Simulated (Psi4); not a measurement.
# C3H6O (acetone) at wB97M-V/cc-pVDZ

Aim: the vertical ionisation energy of C3H6O (acetone) at wB97M-V/cc-pVDZ, from 2 runs. 

The results are computed with Psi4 1.11.

**The experiment to reproduce.**

From NIST CCCBDB, for the gas: dipole moment 2.88 D.

How close the calculation comes is told below.

### Step 1. The system as given

C3H6O has 10 atoms, charge 0, and is taken as a singlet. As SMILES, `CC(C)=O`. The shape is that of a PBE0-D4/def2-TZVP optimisation.

Bond lengths: C1–C2 1.506 Å, C2–C3 1.506 Å, C2–O4 1.206 Å, C1–H5 1.093 Å, C1–H6 1.094 Å, C1–H7 1.088 Å, C3–H8 1.094 Å, C3–H9 1.088 Å, C3–H10 1.093 Å. Some angles: C1–C2–C3 116.4°, C1–C2–O4 121.8°, C3–C2–O4 121.8°, C2–C1–H5 110.6°, C2–C1–H6 109.7°, C2–C1–H7 110.1°, C2–C3–H8 109.7°, C2–C3–H9 110.1°, C2–C3–H10 110.6°, H5–C1–H6 106.8°.

### Step 2. A single-point energy at wB97M-V/cc-pVDZ

Input file c3h6o_ase.py:

```python
import numpy as np
from ase.calculators.psi4 import Psi4
from ase import Atoms

a = Atoms(['C', 'C', 'C', 'O', 'H', 'H', 'H', 'H', 'H', 'H'], positions=[
    [-0.763500, 0.843700, -0.605500],
    [0.498000, 0.046700, -0.400600],
    [0.525100, -0.866200, 0.797100],
    [1.435000, 0.134800, -1.154100],
    [-1.637300, 0.186500, -0.611300],
    [-0.898500, 1.540800, 0.227000],
    [-0.707800, 1.399400, -1.539600],
    [-0.233900, -1.646100, 0.683600],
    [1.506700, -1.325600, 0.895800],
    [0.276100, -0.314000, 1.707400],
])
calc = Psi4(atoms=a, method='wb97m-v', basis='cc-pVDZ', memory='1600MB', num_threads=1, charge=0, multiplicity=1, label='psi4-calc')
calc.psi4.set_options({'puream': True, 'e_convergence': 1e-09, 'd_convergence': 1e-08, 'scf_type': 'pk', 'dft_radial_points': 99, 'dft_spherical_points': 590})
a.calc = calc

print(f'energy: {a.get_potential_energy():.6f} eV')
```

Started as:

```sh
$ python c3h6o_ase.py
```

psi4-calc.dat, shortened:

```text
[...]
  Running in c1 symmetry.
[...]
  Nuclear repulsion =  119.918713603368218
[...]
  Multiplicity = 1
[...]
  Nalpha       = 16
  Nbeta        = 16
[...]
    Number of basis functions: 86
[...]
   @RKS iter   1:  -192.87293414390888   -5.15847e-01   7.35024e-03 ADIIS/DIIS
[...]
   @RKS iter  11:  -193.07013313141880   -1.13971e-11   8.52411e-09 DIIS
[...]
    Orbital Energies [Eh]
    ---------------------
    Doubly Occupied:
       1A    -19.331481     2A    -10.444400     3A    -10.358877
       4A    -10.358852     5A     -1.169959     6A     -0.891921
       7A     -0.829259     8A     -0.641556     9A     -0.566894
      10A     -0.566660    11A     -0.556522    12A     -0.500105
      13A     -0.494986    14A     -0.475480    15A     -0.445752
      16A     -0.343922
[...]
  @RKS Final Energy:  -193.07013313141880
   => Energetics <=
    Nuclear Repulsion Energy =            119.9187136033682179
    One-Electron Energy =                -498.2109006164840821
    Two-Electron Energy =                 204.0889583004771737
    DFT Exchange-Correlation Energy =     -18.9939004748279459
    Empirical Dispersion Energy =           0.0000000000000000
    VV10 Nonlocal Energy =                  0.1269960560478115
    Total Energy =                       -193.0701331314187996
[...]
 Multipole Moments:
 ------------------------------------------------------------------------------------
     Multipole            Electronic (a.u.)      Nuclear  (a.u.)        Total (a.u.)
 ------------------------------------------------------------------------------------
 L = 1.  Multiply by 2.5417464519 to convert [e a0] to [Debye]
 Dipole X            :          3.1127489           -3.9445644           -0.8318156
 Dipole Y            :          0.2921239           -0.3701609           -0.0780370
 Dipole Z            :         -2.5035388            3.1726176            0.6690788
 Magnitude           :                                                    1.0703613
[...]
```

Standard output:

```text
energy: -5253.705922 eV
```

It took 2.8 min on 1 thread of Intel Xeon Platinum 8488C (Sapphire Rapids), shared host; peak memory 1.1 GiB.

### Step 3. The doublet cation, same level

Input file c3h6o.xyz:

```xyz
10
C3H6O
C     -0.763500     0.843700    -0.605500
C      0.498000     0.046700    -0.400600
C      0.525100    -0.866200     0.797100
O      1.435000     0.134800    -1.154100
H     -1.637300     0.186500    -0.611300
H     -0.898500     1.540800     0.227000
H     -0.707800     1.399400    -1.539600
H     -0.233900    -1.646100     0.683600
H      1.506700    -1.325600     0.895800
H      0.276100    -0.314000     1.707400
```

Input file run.py:

```python
import psi4

psi4.set_memory('1600 MB')
psi4.set_num_threads(1)
psi4.core.set_output_file('run.log', False)

with open('c3h6o.xyz') as f:
    atoms = ''.join(f.readlines()[2:])
geom = psi4.geometry('1 2\n' + atoms + 'symmetry c1\nno_reorient\nno_com')

options = {'reference': 'uks', 'puream': True, 'e_convergence': 1e-09, 'd_convergence': 1e-08, 'scf_type': 'pk', 'dft_radial_points': 99, 'dft_spherical_points': 590, 'maxiter': 200}
psi4.set_options(options)

e, wfn = psi4.energy("wb97m-v/cc-pVDZ", return_wfn=True)
print('E =', round(e, 9))
```

Started as:

```sh
$ python run.py
```

run.log, shortened:

```text
[...]
  Running in c1 symmetry.
[...]
  Nuclear repulsion =  119.918713603368218
[...]
  Multiplicity = 2
[...]
  Nalpha       = 16
  Nbeta        = 15
[...]
    Number of basis functions: 86
[...]
   @UKS iter   1:  -192.62107851998746   -2.63991e-01   5.01481e-03 ADIIS/DIIS
[...]
   @UKS iter  14:  -192.72085852998512   -6.62226e-12   7.40100e-09 DIIS
[...]
   @S^2 Observed:                7.565474965E-01
[...]
    Orbital Energies [Eh]
    ---------------------
    Alpha Occupied:
       1A    -19.739073     2A    -10.752401     3A    -10.611641
       4A    -10.611614     5A     -1.543917     6A     -1.161717
       7A     -1.082975     8A     -0.939641     9A     -0.879659
      10A     -0.853250    11A     -0.845423    12A     -0.751412
      13A     -0.743253    14A     -0.730313    15A     -0.722126
      16A     -0.688053
    Alpha Virtual:
      17A     -0.207832    18A     -0.067353    19A     -0.010148
      20A     -0.003647    21A      0.000612    22A      0.029893
      23A      0.030438    24A      0.042196    25A      0.115888
[...]
  @UKS Final Energy:  -192.72085852998512
   => Energetics <=
    Nuclear Repulsion Energy =            119.9187136033682179
    One-Electron Energy =                -489.1971249488106537
    Two-Electron Energy =                 195.2255714634748642
    DFT Exchange-Correlation Energy =     -18.7922767098678598
    Empirical Dispersion Energy =           0.0000000000000000
    VV10 Nonlocal Energy =                  0.1242580618503160
    Total Energy =                       -192.7208585299851222
[...]
 Multipole Moments:
 ------------------------------------------------------------------------------------
     Multipole            Electronic (a.u.)      Nuclear  (a.u.)        Total (a.u.)
 ------------------------------------------------------------------------------------
 L = 1.  Multiply by 2.5417464519 to convert [e a0] to [Debye]
 Dipole X            :        -21.3688324           21.4349745            0.0661420
 Dipole Y            :         -2.0054668            2.0118024            0.0063356
 Dipole Z            :         17.1885631          -17.2416722           -0.0531091
 Magnitude           :                                                    0.0850617
[...]
```

The script printed:

```text
E = -192.72085853
```

It took 3.9 min on 1 thread of Intel Xeon Platinum 8488C (Sapphire Rapids), shared host; peak memory 1 GiB.

### Step 4. What came out

At wB97M-V/cc-pVDZ:

| quantity | value |
| --- | --- |
| singlet C3H6O: total energy | -193.07013 Eh |
| singlet C3H6O: dipole moment | 2.72 D |
| singlet C3H6O: HOMO energy | -9.36 eV |
| singlet C3H6O: LUMO energy | 2.32 eV |
| singlet C3H6O: HOMO–LUMO gap | 11.67 eV |
| doublet cation: total energy | -192.72086 Eh |
| doublet cation: HOMO energy (highest over α and β) | -18.72 eV |
| doublet cation: LUMO energy (lowest over α and β) | -9.61 eV |
| doublet cation: ⟨S²⟩ | 0.757 |
| vertical ionisation energy (to the doublet cation) | 9.504 eV |

In words: The vertical ionisation energy comes to 9.50 eV (219 kcal/mol). The negative HOMO energy of the first species, 9.36 eV, lies 0.15 eV below that difference. At wB97M-V/cc-pVDZ: The measured dipole moment is 2.88 D (NIST CCCBDB); the computed value is 0.16 D (6 %) too low.
